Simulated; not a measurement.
## Computed properties of P

P:
```
P
1.0
    1.65586    -5.08619     0.00000
    1.65586     5.08619     0.00000
    0.00000     0.00000     4.11948
P
4
Cartesian
  1.65586   1.08300   2.35090
  1.65586  -1.08300   1.76858
  1.65586  -4.00319   3.82832
  1.65586   4.00319   0.29116
```

Space group Cmce (No. 64), black phosphorus; conventional cell a = 3.3117 Å, b = 10.1724 Å, c = 4.1195 Å, α = β = γ = 90.00°.

Method: the unnamed program at the LDA level (PAW). Geometry: relaxed at this level of theory. Other levels are named where they apply.

**Cell and energy**

```
Quantity              Value
---------------  ----------
Volume per atom    17.35 Å³
Density          2.96 g/cm³
```

**Electronic structure**

```
Quantity                                                                     Value
------------------------------------  --------------------------------------------
Electronic character                                             metallic (no gap)
Density of states at the Fermi level  0.03 states/eV per atom (mean over ±0.08 eV)
```

Measured values beside these (the calculation is for a static lattice, so differences also hold thermal and zero-point effects unless the basis says static lattice):

```tsv
quantity	measured	LDA	basis and source
gap (eV)	0.35	0.00	temperature not stated; as given in arXiv:1807.05623
V (Å³/atom)	18.97	17.35	temperature not stated; as given in S. Appalakondaiah, G. Vaitheeswaran, S. Lebègue et al., Physical Review B (2012), arXiv:1211.3512
```

The LDA relaxation kept the symmetry of its start. A crystal of weakly bound layers computed without a dispersion correction: the cell and the soft elastic constants depend strongly on that.

Potentials: the earlier of the program's two PAW sets. The files were generated under PBE; for other functionals the program regenerates the frozen cores, and for LDA and PBEsol the local potential too.
